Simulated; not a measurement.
# AlN (triplet): wave-function methods side by side at distance Al1–N2 = 1.584 Å, 6-31G, part 2 of 2

Gaussian basis; 6-31G, core rule «outside noble gas», up to 6 orbitals frozen. Earlier steps stand in the parts before.

### Step 13. CASSCF and NEVPT2, 4 electrons in 4 orbitals

The input, in.yaml:

```yaml
crystal:
  periodic: [false, false, false]
  atoms:
    - {symbol: Al, position_ang: [0.000000, 0.000000, 0.000000]}
    - {symbol: N, position_ang: [0.000000, 0.000000, 1.584000]}
basis:
  gaussian: {orbitals: 6-31G}
magnetization: {spin_polarized: false, initial_magnetization: 2}
correlation: {method: sc_nevpt2, electrons: outside_noble_gas, active_space: {window: {electrons: 4, orbitals: 4}}}
```

Started as:

```console
$ dft run in.yaml --threads 1 --pin off --events-out ev --progress --plain --max-ram 2393MiB
```

Standard output, cut to the lines that bear on the results:

```text
Functional definition: HF
  name "HF"
  cite "Fock, Z. Phys. 61, 126 (1930) doi:10.1007/BF01340294"
  parent pbe
[...]
273 factors; integrals over basis functions are off by at most 1.1e-4 eV
[...]
mean field -8059.51280938 eV, -296.1816328105 hartree, gradient 1.2e-6 eV, S^2 2.000000; 16 other end points of the search recorded, 0 dependent functions left out
reference -8059.51280938 eV, -296.1816328105 hartree; 11, 9 occupied and 11, 13 virtual orbitals, 273 factors
state -8059.94488426 eV, -296.1975112698 hartree
state -8059.94488426 eV, -296.1975112698 hartree; corrected -8062.12789452 eV, -296.2777354172 hartree
Total energy: -8062.12789452 eV, -296.2777354172 hartree
```

It took 0.78 s on 1 thread of Arm Neoverse V1, shared host.

From the report: 16 determinants; active occupations 1.93, 1.01, 0.99, 0.07.

### Step 14. CASSCF and MRCISD+Q, 8 electrons in 8 orbitals

The input, in.yaml:

```yaml
crystal:
  periodic: [false, false, false]
  atoms:
    - {symbol: Al, position_ang: [0.000000, 0.000000, 0.000000]}
    - {symbol: N, position_ang: [0.000000, 0.000000, 1.584000]}
basis:
  gaussian: {orbitals: 6-31G}
magnetization: {spin_polarized: false, initial_magnetization: 2}
correlation: {method: fic_mrcisd_q, electrons: outside_noble_gas, active_space: {window: {electrons: 8, orbitals: 8}, shells: [{species: Al, l: s, shell: 3}, {species: Al, l: p, shell: 3}, {species: "N", l: s, shell: 2}, {species: "N", l: p, shell: 2}]}}
```

Same command.

Standard output, cut to the lines that bear on the results:

```text
Functional definition: HF
  name "HF"
  cite "Fock, Z. Phys. 61, 126 (1930) doi:10.1007/BF01340294"
  parent pbe
[...]
458 factors; integrals over basis functions are off by at most 8.6e-8 eV
[...]
mean field -8059.51288441 eV, -296.1816355682 hartree, gradient 3.2e-6 eV, S^2 2.000000; 16 other end points of the search recorded, 0 dependent functions left out
reference -8059.51288441 eV, -296.1816355682 hartree; 11, 9 occupied and 11, 13 virtual orbitals, 458 factors
state -8061.56135859 eV, -296.2569156056 hartree
contracted CI cycle   1: correlation 0.00000000 eV, 0.0000000000 hartree, residual 9.01e0 eV
contracted CI cycle   2: correlation -1.28253764 eV, -0.0471323889 hartree, residual 2.01e0 eV
contracted CI cycle   3: correlation -1.34744135 eV, -0.0495175562 hartree, residual 5.00e-1 eV
contracted CI cycle   4: correlation -1.35193756 eV, -0.0496827888 hartree, residual 1.26e-1 eV
contracted CI cycle   5: correlation -1.35221029 eV, -0.0496928115 hartree, residual 3.77e-2 eV
contracted CI cycle   6: correlation -1.35223288 eV, -0.0496936416 hartree, residual 1.06e-2 eV
contracted CI cycle   7: correlation -1.35223482 eV, -0.0496937131 hartree, residual 2.93e-3 eV
contracted CI cycle   8: correlation -1.35223497 eV, -0.0496937186 hartree, residual 8.12e-4 eV
state -8061.56135859 eV, -296.2569156056 hartree; corrected -8062.95362640 eV, -296.3080805041 hartree
Total energy: -8062.95362640 eV, -296.3080805041 hartree
Checks for a lower state left out: starts, orbital_swaps
```

It took 3.3 s on 1 thread of Arm Neoverse V1, shared host.

From the report: 1,216 determinants; active occupations 1.99, 1.93, 1.93, 1.03, 0.98, 0.07, 0.05, 0.02.

### Step 15. CASSCF and NEVPT2, 8 electrons in 8 orbitals

The input, in.yaml:

```yaml
crystal:
  periodic: [false, false, false]
  atoms:
    - {symbol: Al, position_ang: [0.000000, 0.000000, 0.000000]}
    - {symbol: N, position_ang: [0.000000, 0.000000, 1.584000]}
basis:
  gaussian: {orbitals: 6-31G}
magnetization: {spin_polarized: false, initial_magnetization: 2}
correlation: {method: sc_nevpt2, electrons: outside_noble_gas, active_space: {window: {electrons: 8, orbitals: 8}, shells: [{species: Al, l: s, shell: 3}, {species: Al, l: p, shell: 3}, {species: "N", l: s, shell: 2}, {species: "N", l: p, shell: 2}]}}
```

Same command.

Standard output, cut to the lines that bear on the results:

```text
Functional definition: HF
  name "HF"
  cite "Fock, Z. Phys. 61, 126 (1930) doi:10.1007/BF01340294"
  parent pbe
[...]
458 factors; integrals over basis functions are off by at most 8.6e-8 eV
[...]
mean field -8059.51288441 eV, -296.1816355682 hartree, gradient 3.2e-6 eV, S^2 2.000000; 16 other end points of the search recorded, 0 dependent functions left out
reference -8059.51288441 eV, -296.1816355682 hartree; 11, 9 occupied and 11, 13 virtual orbitals, 458 factors
state -8061.56135859 eV, -296.2569156056 hartree
state -8061.56135859 eV, -296.2569156056 hartree; corrected -8062.61527239 eV, -296.2956462236 hartree
Total energy: -8062.61527239 eV, -296.2956462236 hartree
Checks for a lower state left out: starts, orbital_swaps
```

It took 2.6 s on 1 thread of Arm Neoverse V1, shared host.

From the report: 1,216 determinants; active occupations 1.99, 1.93, 1.93, 1.03, 0.98, 0.07, 0.05, 0.02.

### Step 16. Full CI

The input, in.yaml:

```yaml
crystal:
  periodic: [false, false, false]
  atoms:
    - {symbol: Al, position_ang: [0.000000, 0.000000, 0.000000]}
    - {symbol: N, position_ang: [0.000000, 0.000000, 1.584000]}
basis:
  gaussian: {orbitals: 6-31G}
magnetization: {spin_polarized: false, initial_magnetization: 2}
correlation: {method: fci, electrons: outside_noble_gas}
```

The command is unchanged.

Standard output, cut to the lines that bear on the results:

```text
Functional definition: HF
  name "HF"
  cite "Fock, Z. Phys. 61, 126 (1930) doi:10.1007/BF01340294"
  parent pbe
[...]
458 factors; integrals over basis functions are off by at most 8.6e-8 eV
[...]
mean field -8059.51288441 eV, -296.1816355682 hartree, gradient 3.2e-6 eV, S^2 2.000000; 16 other end points of the search recorded, 0 dependent functions left out
[...]
determinant -8059.51288441 eV, -296.1816355682 hartree, with singles and doubles -8062.83979342 eV, -296.3038972190 hartree
determinant -8057.83282056 eV, -296.1198943603 hartree, with singles and doubles -8061.70789517 eV, -296.2623007256 hartree
6 core orbitals not correlated: weight in the atoms' cores, before any rotation towards them, 1.000 or more for the frozen orbitals, at most 0.000 for the correlated occupied ones
reference -8059.51288441 eV, -296.1816355682 hartree; 5, 3 occupied and 11, 13 virtual orbitals, 458 factors
state -8062.99953103 eV, -296.3097674681 hartree
Total energy: -8062.99953103 eV, -296.3097674681 hartree
```

Run time: 7 s. Hardware: 1 thread of Arm Neoverse V1, shared host.

From the report: 827,904 determinants, symmetry B2.

### Step 17. Natural occupations

Natural occupations of the FCI state about the gap (report; correlated orbitals 1 to 10): 1.980, 1.919, 1.889, 1.027, 0.982, 0.086, 0.050, 0.026, 0.014, 0.010. The count of effectively unpaired electrons, Σ n²(2 − n)², is 2.11; a single determinant of this spin has 2.

### Step 18. Misses and costs

The yardstick is full CI for this spin, exact in this basis with these frozen cores. Rows without a time come out of other runs: HF, MP2 and CCSD of CCSD(T), CCSDT of CCSDT(Q), CASSCF and MRCISD of the multireference runs.

Differences are taken before rounding.

```
          method  energy from the lowest ROHF (meV)  from FCI (meV)    time
             ROHF                               0.0         +3486.7        
             UHF                            -136.6         +3350.2        
            RMP2                           -2411.4         +1075.3        
            UMP2                           -2486.7         +1000.0        
            CISD                           -3073.7          +413.0  0.87 s
           RCCSD                           -3338.1          +148.6        
           UCCSD                           -3338.2          +148.5        
        RCCSD(T)                           -3433.7           +53.0   1.3 s
        UCCSD(T)                           -3430.1           +56.7   1.1 s
         BCCD(T)                           -3431.2           +55.5   1.4 s
          RCCSDT                           -3467.9           +18.8        
          UCCSDT                           -3468.5           +18.3        
          CISDTQ                           -3475.3           +11.4   2.3 s
       RCCSDT(Q)                           -3489.4            -2.7   4.1 s
       UCCSDT(Q)                           -3489.4            -2.7   3.7 s
         RCCSDTQ                           -3485.8            +1.0    25 s
         UCCSDTQ                           -3486.3            +0.5    26 s
     CASSCF pair                            -432.1         +3054.6        
     NEVPT2 pair                           -2615.1          +871.6  0.78 s
     MRCISD pair                           -3001.5          +485.2        
   MRCISD+Q pair                           -3191.9          +294.8   1.1 s
  CASSCF valence                           -2048.5         +1438.2        
  NEVPT2 valence                           -3102.5          +384.3   2.6 s
  MRCISD valence                           -3400.8           +85.9        
MRCISD+Q valence                           -3440.8           +45.9   3.3 s
             FCI                           -3486.7               0     7 s
```

Among the levels timed on like hardware and quicker than the yardstick, those that no quicker one beats, quickest first: NEVPT2 pair (0.78 s, +871.6 meV); CISD (0.87 s, +413.0 meV); UCCSD(T) (1.1 s, +56.7 meV); RCCSD(T) (1.3 s, +53.0 meV); CISDTQ (2.3 s, +11.4 meV); UCCSDT(Q) (3.7 s, -2.7 meV).

### Step 19. Results

This closing draws on all 2 parts.

```
                         quantity                                                           value
          FCI from the ROHF energy                                                      -3.4867 eV
                    RMP2 from FCI                                                     +1075.3 meV
                    UMP2 from FCI                                                     +1000.0 meV
                   RCCSD from FCI                                                      +148.6 meV
                RCCSD(T) from FCI                                                       +53.0 meV
                UCCSD(T) from FCI                                                       +56.7 meV
               RCCSDT(Q) from FCI                                                        -2.7 meV
               UCCSDT(Q) from FCI                                                        -2.7 meV
             NEVPT2 pair from FCI                                                      +871.6 meV
           MRCISD+Q pair from FCI                                                      +294.8 meV
          NEVPT2 valence from FCI                                                      +384.3 meV
levels within 1 kcal/mol (43 meV)  RCCSDT, UCCSDT, CISDTQ, RCCSDT(Q), UCCSDT(Q), RCCSDTQ, UCCSDTQ
                    T1 diagnostic                                                           0.098
   effectively unpaired electrons                                                            2.11
```

RCCSD(T) misses by +53.0 meV, 1.5 % of the correlation energy. The occupations are near whole numbers, but T1 = 0.098 shows that the orbitals relax strongly. Of the multireference levels listed MRCISD+Q valence comes nearest in total energy (+45.9 meV), which doesn't show that its space is the better one. These misses are within one basis, not against nature; the frozen cores of restricted and unrestricted runs differ, which can shift their rows.

Levels on UHF freeze UHF's core orbitals, full CI those of ROHF, so the U rows can settle a little off it for that reason alone.

With open shells the CI space here admits some triples and quadruples, so it is larger than plain CISD.

For cost: UCCSDT(Q) gets within 2.7 meV in 3.7 s, where FCI took 7 s; the quickest level in the cost chart, NEVPT2 pair, takes 0.78 s and misses by 871.6 meV.
